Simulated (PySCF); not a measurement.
# CO2: electronic structure in real space, part 2 of 4

For CO2, the scripts below see where an electron leaves and enters, analyse its density (charges, bond critical points, surface potential), localise its valence orbitals, treat its π system by CASSCF and NEVPT2 and pull one bond apart with RHF, UHF and CASSCF.

PySCF 2.14.0; Gaussian basis, gas phase.

### Step 3. Density, bond paths and surface potential (B3LYP/def2-tzvp)

Input file input.py:

```python
import numpy as np
from pyscf import gto, scf, dft
from pyscf.scf import atom_ks, atom_hf
from scipy.linalg import block_diag

def solve(mol, dm0=None, hcore=None):
    mf = (dft.UKS if mol.spin else dft.RKS)(mol, xc='b3lyp')
    mf.grids.level = 3
    mf = mf.density_fit(auxbasis='def2-universal-jkfit')
    mf.conv_tol, mf.max_cycle = 1e-8, 80
    if hcore is not None:
        mf.get_hcore = lambda *args: hcore
    mf.kernel(dm0)
    if not mf.converged:
        mf = mf.newton().run(mf.mo_coeff, mf.mo_occ, max_cycle=30)
    assert mf.converged, 'SCF not converged'
    return mf

mol = gto.M(atom='''
O     -1.14366     0.00005     0.00000
C      0.00000    -0.00013     0.00000
O      1.14366     0.00005     0.00000
''', basis='def2-tzvp', charge=0, spin=0, verbose=4)
mf = solve(mol)
mf.analyze()
# spherically averaged free atoms, for the promolecule
atm = atom_ks.get_atm_nrks(mol, xc='b3lyp')
pro = block_diag(*[(atm[a[0]][2] * atm[a[0]][3]) @ atm[a[0]][2].T for a in mol._atom])
np.savez('result.npz', e=mf.e_tot, c=mf.mo_coeff, occ=mf.mo_occ, eps=mf.mo_energy, pro=pro, dip=mf.dip_moment(verbose=0), s2=mf.spin_square()[0])
```

Command:

```
> OMP_NUM_THREADS=1 python input.py
```

Output:

```text
[ENV] PYSCF_TMPDIR <dir>
[ENV] PYSCF_MAX_MEMORY 1650
[INPUT] verbose = 4
[INPUT] num. atoms = 3
[INPUT] num. electrons = 22
[INPUT] charge = 0
[INPUT] spin (= nelec alpha-beta = 2S) = 0
[INPUT] symmetry False subgroup None
[INPUT] Mole.unit = angstrom
[INPUT] Symbol           X                Y                Z      unit          X                Y                Z       unit  Magmom
[INPUT]  1 O     -1.143660000000   0.000050000000   0.000000000000 AA   -2.161204179620   0.000094486306   0.000000000000 Bohr   0.0
[INPUT]  2 C      0.000000000000  -0.000130000000   0.000000000000 AA    0.000000000000  -0.000245664396   0.000000000000 Bohr   0.0
[INPUT]  3 O      1.143660000000   0.000050000000   0.000000000000 AA    2.161204179620   0.000094486306   0.000000000000 Bohr   0.0

nuclear repulsion = 59.2262406384354
number of shells = 33
number of NR pGTOs = 138
number of NR cGTOs = 93
basis = def2-tzvp
ecp = {}

******** <class 'pyscf.df.df_jk.DFRKS'> ********
method = DFRKS
initial guess = minao
damping factor = 0
level_shift factor = 0
DIIS = <class 'pyscf.scf.diis.CDIIS'>
diis_start_cycle = 1
diis_space = 8
diis_damp = 0
SCF conv_tol = 1e-08
SCF conv_tol_grad = None
SCF max_cycles = 80
direct_scf = False
XC library pyscf.dft.libxc version 7.0.0
    S. Lehtola, C. Steigemann, M. J.T. Oliveira, and M. A.L. Marques.,  SoftwareX 7, 1–5 (2018)
XC functionals = b3lyp
    P. J. Stephens, F. J. Devlin, C. F. Chabalowski, and M. J. Frisch.,  J. Phys. Chem. 98, 11623 (1994)
radial grids:
    Treutler-Ahlrichs [JCP 102, 346 (1995); DOI:10.1063/1.469408] (M4) radial grids

becke partition: Becke, JCP 88, 2547 (1988); DOI:10.1063/1.454033
pruning grids: <function nwchem_prune at 0x7f22de387740>
grids dens level: 3
symmetrized grids: False
atomic radii adjust function: <function treutler_atomic_radii_adjust at 0x7f22de387ce0>
small_rho_cutoff = 0
Set gradient conv threshold to 0.0001
Initial guess from minao.
tot grids = 42288
******** <class 'pyscf.df.df.DF'> ********
auxbasis = def2-universal-jkfit
init E= -189.234365791001
  HOMO = -0.439677232497505  LUMO = -0.00381015360413011  gap/eV = 11.86055
cycle= 1 E= -188.527555955685  delta_E= 0.707  |g|= 0.913  |ddm|= 1.89
  HOMO = -0.284601014640731  LUMO = 0.0127796838785237  gap/eV = 8.09214
cycle= 2 E= -188.235077967011  delta_E= 0.292  |g|= 1.61  |ddm|= 0.994
  HOMO = -0.376468001529515  LUMO = 0.019253317494929  gap/eV = 10.76813
cycle= 3 E= -188.668531889708  delta_E= -0.433  |g|= 0.0399  |ddm|= 0.631
  HOMO = -0.386365357372907  LUMO = 0.0147206462131077  gap/eV = 10.91411
cycle= 4 E= -188.668784159206  delta_E= -0.000252  |g|= 0.0177  |ddm|= 0.0358
  HOMO = -0.383194941324599  LUMO = 0.0166654385585062  gap/eV = 10.88076
cycle= 5 E= -188.66884566756  delta_E= -6.15e-05  |g|= 0.00161  |ddm|= 0.0109
  HOMO = -0.38329945055058  LUMO = 0.016624634577135  gap/eV = 10.88249
cycle= 6 E= -188.668846004174  delta_E= -3.37e-07  |g|= 0.000224  |ddm|= 0.000985
  HOMO = -0.383308259575524  LUMO = 0.0166275776517992  gap/eV = 10.88281
cycle= 7 E= -188.668846012757  delta_E= -8.58e-09  |g|= 1.09e-05  |ddm|= 0.000113
  HOMO = -0.383308944341028  LUMO = 0.0166278993721088  gap/eV = 10.88284
Extra cycle  E= -188.66884601274  delta_E= 1.73e-11  |g|= 1.54e-05  |ddm|= 1.12e-05
converged SCF energy = -188.66884601274
**** SCF Summaries ****
Total Energy =                        -188.668846012739834
Nuclear Repulsion Energy =              59.226240638435428
One-electron Energy =                 -374.601982461601949
Two-electron Energy =                  126.706895810426687
Two-electron Coulomb Energy =          149.317595837592449
DFT Exchange-Correlation Energy =      -22.610700027165770
HOMO-LUMO gap [eV] =                    10.882835837898588
**** MO energy ****
MO #1   energy= -19.2100785129441  occ= 2
MO #2   energy= -19.2100733391202  occ= 2
MO #3   energy= -10.3585083429721  occ= 2
MO #4   energy= -1.17800843640435  occ= 2
MO #5   energy= -1.13866920220593  occ= 2
MO #6   energy= -0.568942002178339 occ= 2
MO #7   energy= -0.532663241501709 occ= 2
MO #8   energy= -0.532663241410208 occ= 2
MO #9   energy= -0.530536083129899 occ= 2
MO #10  energy= -0.38330894655007  occ= 2
MO #11  energy= -0.383308944341028 occ= 2
MO #12  energy= 0.0166278993721088 occ= 0
MO #13  energy= 0.0351083865056345 occ= 0
MO #14  energy= 0.0351085680310355 occ= 0
MO #15  energy= 0.160996147311664  occ= 0
MO #16  energy= 0.179354119213091  occ= 0
MO #17  energy= 0.179354122520339  occ= 0
MO #18  energy= 0.303437067572197  occ= 0
MO #19  energy= 0.350333171248341  occ= 0
MO #20  energy= 0.41225425358041   occ= 0
MO #21  energy= 0.419521260272321  occ= 0
MO #22  energy= 0.4195213484988    occ= 0
MO #23  energy= 0.580676922077044  occ= 0
MO #24  energy= 0.580676983382907  occ= 0
MO #25  energy= 0.589022272483636  occ= 0
MO #26  energy= 0.58902229884731   occ= 0
MO #27  energy= 0.710396319902909  occ= 0
MO #28  energy= 0.809144931711337  occ= 0
MO #29  energy= 0.973957287916729  occ= 0
MO #30  energy= 0.981381733978138  occ= 0
MO #31  energy= 0.981384259478122  occ= 0
MO #32  energy= 1.2838919760015    occ= 0
MO #33  energy= 1.28638971258163   occ= 0
MO #34  energy= 1.28638998186085   occ= 0
MO #35  energy= 1.33061169904301   occ= 0
MO #36  energy= 1.37679089123178   occ= 0
MO #37  energy= 1.37679089394639   occ= 0
MO #38  energy= 1.65913653150521   occ= 0
MO #39  energy= 1.65913656830184   occ= 0
MO #40  energy= 1.66535081975519   occ= 0
MO #41  energy= 1.90733290648258   occ= 0
MO #42  energy= 1.90733291430655   occ= 0
MO #43  energy= 1.98464467057074   occ= 0
MO #44  energy= 1.98464469575764   occ= 0
MO #45  energy= 2.23488487888595   occ= 0
MO #46  energy= 2.43735668631037   occ= 0
MO #47  energy= 2.57154021442664   occ= 0
MO #48  energy= 2.57154021442739   occ= 0
MO #49  energy= 2.67224470916705   occ= 0
MO #50  energy= 2.6722451011141    occ= 0
MO #51  energy= 2.73399794501054   occ= 0
MO #52  energy= 2.73399802257302   occ= 0
MO #53  energy= 2.81917138636969   occ= 0
MO #54  energy= 2.81917175173512   occ= 0
MO #55  energy= 2.88202275986853   occ= 0
MO #56  energy= 2.91873110391203   occ= 0
MO #57  energy= 2.91873116244566   occ= 0
MO #58  energy= 3.02477494835149   occ= 0
MO #59  energy= 3.3068436452442    occ= 0
MO #60  energy= 3.37428837464044   occ= 0
MO #61  energy= 3.37428862960855   occ= 0
MO #62  energy= 3.65936322647734   occ= 0
MO #63  energy= 3.80125325328141   occ= 0
MO #64  energy= 3.80125354410796   occ= 0
MO #65  energy= 4.76756440746756   occ= 0
MO #66  energy= 4.90408119089344   occ= 0
MO #67  energy= 5.05240550092431   occ= 0
MO #68  energy= 5.05240550098205   occ= 0
MO #69  energy= 5.12936066718929   occ= 0
MO #70  energy= 5.12936066723935   occ= 0
MO #71  energy= 5.19242180341944   occ= 0
...
pop of  0 O 3py           0.00411
pop of  0 O 3pz           0.00411
pop of  0 O 4px           0.00056
pop of  0 O 4py           0.00022
pop of  0 O 4pz           0.00022
pop of  0 O 3dxy          0.00440
pop of  0 O 3dyz          0.00000
pop of  0 O 3dz^2         0.00300
pop of  0 O 3dxz          0.00440
pop of  0 O 3dx2-y2       0.00901
pop of  0 O 4dxy          0.00017
pop of  0 O 4dyz          0.00000
pop of  0 O 4dz^2         0.00019
pop of  0 O 4dxz          0.00017
pop of  0 O 4dx2-y2       0.00056
pop of  0 O 4f-3          0.00029
pop of  0 O 4f-2          0.00000
pop of  0 O 4f-1          0.00002
pop of  0 O 4f+0          0.00012
pop of  0 O 4f+1          0.00042
pop of  0 O 4f+2          0.00020
pop of  0 O 4f+3          0.00070
pop of  1 C 1s            1.99989
pop of  1 C 2s            0.72153
pop of  1 C 3s            0.01975
pop of  1 C 4s            0.00145
pop of  1 C 5s            0.00045
pop of  1 C 2px           0.87395
pop of  1 C 2py           0.81587
pop of  1 C 2pz           0.81587
pop of  1 C 3px           0.03065
pop of  1 C 3py           0.00862
pop of  1 C 3pz           0.00862
pop of  1 C 4px           0.00134
pop of  1 C 4py           0.00004
pop of  1 C 4pz           0.00004
pop of  1 C 3dxy          0.00755
pop of  1 C 3dyz          0.00000
pop of  1 C 3dz^2         0.00054
pop of  1 C 3dxz          0.00755
pop of  1 C 3dx2-y2       0.00162
pop of  1 C 4dxy          0.00064
pop of  1 C 4dyz          0.00000
pop of  1 C 4dz^2         0.00006
pop of  1 C 4dxz          0.00064
pop of  1 C 4dx2-y2       0.00017
pop of  1 C 4f-3          0.00201
pop of  1 C 4f-2          0.00000
pop of  1 C 4f-1          0.00013
pop of  1 C 4f+0          0.00080
pop of  1 C 4f+1          0.00242
pop of  1 C 4f+2          0.00134
pop of  1 C 4f+3          0.00403
pop of  2 O 1s            1.99994
pop of  2 O 2s            1.64368
pop of  2 O 3s            0.01054
pop of  2 O 4s            0.00056
pop of  2 O 5s            0.00008
pop of  2 O 2px           1.49859
pop of  2 O 2py           1.57336
pop of  2 O 2pz           1.57336
pop of  2 O 3px           0.00323
pop of  2 O 3py           0.00411
pop of  2 O 3pz           0.00411
pop of  2 O 4px           0.00056
pop of  2 O 4py           0.00022
pop of  2 O 4pz           0.00022
pop of  2 O 3dxy          0.00440
pop of  2 O 3dyz          0.00000
pop of  2 O 3dz^2         0.00300
pop of  2 O 3dxz          0.00440
pop of  2 O 3dx2-y2       0.00901
pop of  2 O 4dxy          0.00017
pop of  2 O 4dyz          0.00000
pop of  2 O 4dz^2         0.00019
pop of  2 O 4dxz          0.00017
pop of  2 O 4dx2-y2       0.00056
pop of  2 O 4f-3          0.00029
pop of  2 O 4f-2          0.00000
pop of  2 O 4f-1          0.00002
pop of  2 O 4f+0          0.00012
pop of  2 O 4f+1          0.00042
pop of  2 O 4f+2          0.00020
pop of  2 O 4f+3          0.00070
 ** Mulliken atomic charges  **
charge of    0O =     -0.33622
charge of    1C =      0.67244
charge of    2O =     -0.33622
Dipole moment(X, Y, Z, Debye):  0.00000, -0.00047,  0.00000
Spherically averaged atomic KS for {'O', 'C'}

******** <class 'pyscf.scf.atom_ks.AtomSphAverageRKS'> ********
method = AtomSphAverageRKS
initial guess = vsap
damping factor = 0
level_shift factor = 0
diis_start_cycle = 1
diis_space = 12
SCF conv_tol = 1e-09
SCF conv_tol_grad = None
SCF max_cycles = 50
direct_scf = True
direct_scf_tol = 1e-13
XC library pyscf.dft.libxc version 7.0.0
    S. Lehtola, C. Steigemann, M. J.T. Oliveira, and M. A.L. Marques.,  SoftwareX 7, 1–5 (2018)
XC functionals = b3lyp
    P. J. Stephens, F. J. Devlin, C. F. Chabalowski, and M. J. Frisch.,  J. Phys. Chem. 98, 11623 (1994)
radial grids:
    Treutler-Ahlrichs [JCP 102, 346 (1995); DOI:10.1063/1.469408] (M4) radial grids

becke partition: Becke, JCP 88, 2547 (1988); DOI:10.1063/1.454033
pruning grids: <function nwchem_prune at 0x7f22de387740>
grids dens level: 3
symmetrized grids: False
atomic radii adjust function: <function treutler_atomic_radii_adjust at 0x7f22de387ce0>
User specified grid scheme (100, 434)
small_rho_cutoff = 0
Set gradient conv threshold to 3.16228e-05
tot grids = 24752
init E= -15.7127699293743
cycle= 1 E= -15.7152000576522  delta_E= -0.00243  |g|=    0  |ddm|= 0.0873
cycle= 2 E= -15.7152038849661  delta_E= -3.83e-06  |g|=    0  |ddm|= 0.0555
cycle= 3 E= -15.7158542050802  delta_E= -0.00065  |g|=    0  |ddm|= 0.0284
cycle= 4 E= -15.715854210412  delta_E= -5.33e-09  |g|=    0  |ddm|= 0.000307
cycle= 5 E= -15.7158542253749  delta_E= -1.5e-08  |g|=    0  |ddm|= 0.000137
cycle= 6 E= -15.7158542252842  delta_E= 9.07e-11  |g|=    0  |ddm|= 1.34e-05
Extra cycle  E= -15.7158542252852  delta_E= -1.04e-12  |g|=    0  |ddm|= 2.16e-05
Atomic HF for atom  O  converged. SCF energy = -15.7158542252852

******** <class 'pyscf.scf.atom_ks.AtomSphAverageRKS'> ********
method = AtomSphAverageRKS
initial guess = vsap
damping factor = 0
level_shift factor = 0
diis_start_cycle = 1
diis_space = 12
SCF conv_tol = 1e-09
SCF conv_tol_grad = None
SCF max_cycles = 50
direct_scf = True
direct_scf_tol = 1e-13
XC library pyscf.dft.libxc version 7.0.0
    S. Lehtola, C. Steigemann, M. J.T. Oliveira, and M. A.L. Marques.,  SoftwareX 7, 1–5 (2018)
XC functionals = b3lyp
    P. J. Stephens, F. J. Devlin, C. F. Chabalowski, and M. J. Frisch.,  J. Phys. Chem. 98, 11623 (1994)
radial grids:
    Treutler-Ahlrichs [JCP 102, 346 (1995); DOI:10.1063/1.469408] (M4) radial grids

becke partition: Becke, JCP 88, 2547 (1988); DOI:10.1063/1.454033
pruning grids: <function nwchem_prune at 0x7f22de387740>
grids dens level: 3
symmetrized grids: False
atomic radii adjust function: <function treutler_atomic_radii_adjust at 0x7f22de387ce0>
User specified grid scheme (100, 434)
small_rho_cutoff = 0
Set gradient conv threshold to 3.16228e-05
tot grids = 24752
init E= 21.5211539872985
cycle= 1 E= 21.4951592159341  delta_E= -0.026  |g|=    0  |ddm|= 0.601
cycle= 2 E= 21.4865353755303  delta_E= -0.00862  |g|=    0  |ddm|= 0.353
cycle= 3 E= 21.4753097302595  delta_E= -0.0112  |g|=    0  |ddm|= 0.179
cycle= 4 E= 21.4751555729203  delta_E= -0.000154  |g|=    0  |ddm|= 0.0459
cycle= 5 E= 21.4749749169028  delta_E= -0.000181  |g|=    0  |ddm|= 0.0229
cycle= 6 E= 21.4749722431427  delta_E= -2.67e-06  |g|=    0  |ddm|= 0.00599
cycle= 7 E= 21.4749691537311  delta_E= -3.09e-06  |g|=    0  |ddm|= 0.00299
cycle= 8 E= 21.4749691075635  delta_E= -4.62e-08  |g|=    0  |ddm|= 0.000786
cycle= 9 E= 21.4749690543271  delta_E= -5.32e-08  |g|=    0  |ddm|= 0.000393
cycle= 10 E= 21.4749690535301  delta_E= -7.97e-10  |g|=    0  |ddm|= 0.000103
Extra cycle  E= 21.4749690530969  delta_E= -4.33e-10  |g|=    0  |ddm|= 7.61e-05
Atomic HF for atom  C  converged. SCF energy = 21.4749690530969
```

It took 3.3 s on 1 thread of Intel Xeon Platinum 8488C (Sapphire Rapids), shared host; peak memory 0.27 GiB.

### Step 4. What the saved matrices give

Deformation density: the molecule less spherical free atoms.

O1–C2 and C2–O3: +0.87 e/Å³ at the bond critical point (bond length 1.14 Å, Mayer order 2.2). In all, 0.7 electrons are displaced relative to the promolecule.

Topology of the density (QTAIM).

3 nuclei, 2 bond, 0 ring and 0 cage critical points: 3 − 2 + 0 − 0 = 1, as the Poincaré–Hopf relation requires.

```tsv
bond	length (Å)	ρ (a.u.)	∇²ρ (a.u.)	ε	H (a.u.)
O1–C2 (×2)	1.144	0.486	+0.37	0.00	−0.917
```

Polar or intermediate (positive Laplacian, negative energy density H): ρ = 0.486, ∇²ρ = +0.37, H = −0.917 a.u.

On the 0.001 a.u. surface of the density.

Highest: 1.17 V, 1.8 Å from C2, and at symmetry-equivalent points. Lowest: −0.56 V, 1.7 Å from O3, and at symmetry-equivalent points.

### Step 5. Localised orbitals (wB97X/aug-cc-pvdz)

Input file input.py:

```python
import numpy as np
from pyscf import gto, scf, dft, lo
from pyscf.data.elements import chemcore

def solve(mol, dm0=None, hcore=None):
    mf = (dft.UKS if mol.spin else dft.RKS)(mol, xc='wb97x')
    mf.grids.level = 3
    mf = mf.density_fit(auxbasis='def2-universal-jkfit')
    mf.conv_tol, mf.max_cycle = 1e-8, 80
    if hcore is not None:
        mf.get_hcore = lambda *args: hcore
    mf.kernel(dm0)
    if not mf.converged:
        mf = mf.newton().run(mf.mo_coeff, mf.mo_occ, max_cycle=30)
    assert mf.converged, 'SCF not converged'
    return mf

mol = gto.M(atom='''
O     -1.14366     0.00005     0.00000
C      0.00000    -0.00013     0.00000
O      1.14366     0.00005     0.00000
''', basis='aug-cc-pvdz', charge=0, spin=0, verbose=4)
mf = solve(mol)
occ_all = mf.mo_coeff[:, mf.mo_occ > 0]
occ = occ_all[:, chemcore(mol):]
loc = lo.ibo.ibo(mol, occ, iaos=lo.iao.iao(mol, occ_all))
fock, s = mf.get_fock(), mf.get_ovlp()
ortho = lo.orth_ao(mol, 'meta_lowdin')
ortho = lo.vec_lowdin(lo.iao.iao(mol, occ_all), s)
labels = lo.iao.reference_mol(mol).ao_labels(fmt=None)
vir = lo.vvo.livvo(mol, occ_all, mf.mo_coeff[:, mf.mo_occ == 0])
both = np.hstack([loc, vir])
p = (ortho.T @ s @ both) ** 2
pop = np.array([p[[l[0] == a for l in labels]].sum(0) for a in range(mol.natm)])
spd = np.array([[p[[l[0] == a and l[2][-1] == k for l in labels]].sum(0) for k in 'spd'] for a in range(mol.natm)])
eps = np.einsum('pi,pq,qi->i', both, fock, both)
for i in np.argsort(eps):
    top = np.argsort(-pop[:, i])[:3]
    print('%3d %s %9.4f Eh ' % (i + 1, 'occ' if i < loc.shape[1] else 'vir', eps[i]), '  '.join('%s%d %.3f' % (mol.atom_symbol(a), a + 1, pop[a, i]) for a in top))
np.savez('result.npz', c=both, nocc=loc.shape[1], pop=pop, spd=spd, eps=eps, e=mf.e_tot)
```

Command:

```
> OMP_NUM_THREADS=1 python input.py
```

Output:

```text
[ENV] PYSCF_TMPDIR <dir>
[ENV] PYSCF_MAX_MEMORY 1650
[INPUT] verbose = 4
[INPUT] num. atoms = 3
[INPUT] num. electrons = 22
[INPUT] charge = 0
[INPUT] spin (= nelec alpha-beta = 2S) = 0
[INPUT] symmetry False subgroup None
[INPUT] Mole.unit = angstrom
[INPUT] Symbol           X                Y                Z      unit          X                Y                Z       unit  Magmom
[INPUT]  1 O     -1.143660000000   0.000050000000   0.000000000000 AA   -2.161204179620   0.000094486306   0.000000000000 Bohr   0.0
[INPUT]  2 C      0.000000000000  -0.000130000000   0.000000000000 AA    0.000000000000  -0.000245664396   0.000000000000 Bohr   0.0
[INPUT]  3 O      1.143660000000   0.000050000000   0.000000000000 AA    2.161204179620   0.000094486306   0.000000000000 Bohr   0.0

nuclear repulsion = 59.2262406384354
number of shells = 24
number of NR pGTOs = 105
number of NR cGTOs = 69
basis = aug-cc-pvdz
ecp = {}

******** <class 'pyscf.df.df_jk.DFRKS'> ********
method = DFRKS
initial guess = minao
damping factor = 0
level_shift factor = 0
DIIS = <class 'pyscf.scf.diis.CDIIS'>
diis_start_cycle = 1
diis_space = 8
diis_damp = 0
SCF conv_tol = 1e-08
SCF conv_tol_grad = None
SCF max_cycles = 80
direct_scf = False
XC library pyscf.dft.libxc version 7.0.0
    S. Lehtola, C. Steigemann, M. J.T. Oliveira, and M. A.L. Marques.,  SoftwareX 7, 1–5 (2018)
XC functionals = wb97x
    J.-D. Chai and M. Head-Gordon.,  J. Chem. Phys. 128, 084106 (2008)
radial grids:
    Treutler-Ahlrichs [JCP 102, 346 (1995); DOI:10.1063/1.469408] (M4) radial grids

becke partition: Becke, JCP 88, 2547 (1988); DOI:10.1063/1.454033
pruning grids: <function nwchem_prune at 0x7c992d54b740>
grids dens level: 3
symmetrized grids: False
atomic radii adjust function: <function treutler_atomic_radii_adjust at 0x7c992d54bce0>
small_rho_cutoff = 0
Set gradient conv threshold to 0.0001
[... 1 set-up line as earlier in the session ...]
tot grids = 42288
******** <class 'pyscf.df.df.DF'> ********
auxbasis = def2-universal-jkfit
******** <class 'pyscf.df.df.DF'> ********
auxbasis = auxmol.basis = def2-universal-jkfit
init E= -189.134496767782
  HOMO = -0.465267205996344  LUMO = 0.0382456609599133  gap/eV = 13.70128
cycle= 1 E= -188.423942886034  delta_E= 0.711  |g|= 0.844  |ddm|= 1.94
  HOMO = -0.42564874771179  LUMO = 0.0494088455283954  gap/eV = 12.92698
cycle= 2 E= -188.394870880232  delta_E= 0.0291  |g|= 1.01  |ddm|= 0.963
  HOMO = -0.491411259660236  LUMO = 0.0575450024494781  gap/eV = 14.93786
cycle= 3 E= -188.564094520088  delta_E= -0.169  |g|= 0.0326  |ddm|= 0.523
  HOMO = -0.482657694484134  LUMO = 0.0600412486836932  gap/eV = 14.76759
cycle= 4 E= -188.564326158416  delta_E= -0.000232  |g|= 0.0107  |ddm|= 0.0297
  HOMO = -0.48488491559029  LUMO = 0.0597756516019579  gap/eV = 14.82097
cycle= 5 E= -188.56435755408  delta_E= -3.14e-05  |g|= 0.0021  |ddm|= 0.0118
  HOMO = -0.484399836116137  LUMO = 0.0598665835752881  gap/eV = 14.81024
cycle= 6 E= -188.56435898879  delta_E= -1.43e-06  |g|= 0.000318  |ddm|= 0.00269
  HOMO = -0.484494198629828  LUMO = 0.059845597550328  gap/eV = 14.81224
cycle= 7 E= -188.56435903533  delta_E= -4.65e-08  |g|= 2.98e-05  |ddm|= 0.000496
  HOMO = -0.48449492512845  LUMO = 0.0598460061069996  gap/eV = 14.81227
cycle= 8 E= -188.564359035932  delta_E= -6.02e-10  |g|= 3.24e-06  |ddm|= 7.12e-05
  HOMO = -0.484494869598903  LUMO = 0.0598460214705683  gap/eV = 14.81227
Extra cycle  E= -188.564359035938  delta_E= -5.17e-12  |g|= 1.1e-06  |ddm|= 5.24e-06
converged SCF energy = -188.564359035938
 Iterative localization: IB/P4/2x2, 7 iter; Final gradient 4.44e-09
 Iterative localization: IB/P4/2x2, 4 iter; Final gradient 5.20e-10
  3 occ   -1.2117 Eh  O3 0.598  C2 0.402  O1 0.000
  6 occ   -1.2117 Eh  O1 0.598  C2 0.402  O3 0.000
  2 occ   -0.7410 Eh  O1 0.993  C2 0.005  O3 0.002
  1 occ   -0.7410 Eh  O3 0.993  C2 0.005  O1 0.002
  8 occ   -0.5666 Eh  O1 0.780  C2 0.207  O3 0.014
  4 occ   -0.5666 Eh  O3 0.780  C2 0.207  O1 0.014
  5 occ   -0.5666 Eh  O3 0.780  C2 0.207  O1 0.014
  7 occ   -0.5666 Eh  O1 0.780  C2 0.207  O3 0.014
 11 vir    0.1581 Eh  C2 0.587  O1 0.207  O3 0.207
 10 vir    0.1581 Eh  C2 0.587  O1 0.207  O3 0.207
 12 vir    0.6932 Eh  C2 0.595  O1 0.398  O3 0.008
  9 vir    0.6932 Eh  C2 0.595  O3 0.398  O1 0.008
```

It took 2.2 s on 1 thread of Intel Xeon Platinum 8488C (Sapphire Rapids), shared host; peak memory 0.24 GiB.

### Step 6. Analysis of result.npz

Intrinsic bond orbitals (IBO), occupied:

- σ bond O3–C2 (O3 60 %, C2 40 %; −33.0 eV)
- σ bond O1–C2 (O1 60 %, C2 40 %; −33.0 eV)
- lone pair on O1 (sp0.9-type) (O1 99 %; −20.2 eV)
- lone pair on O3 (sp0.9-type) (O3 99 %; −20.2 eV)
- π bond O1–C2 (O1 78 %, C2 21 %; −15.4 eV)
- π bond O3–C2 (O3 78 %, C2 21 %; −15.4 eV)
- π bond O3–C2 (O3 78 %, C2 21 %; −15.4 eV)
- π bond O1–C2 (O1 78 %, C2 21 %; −15.4 eV)

(Part 2 of 4 ends here.)
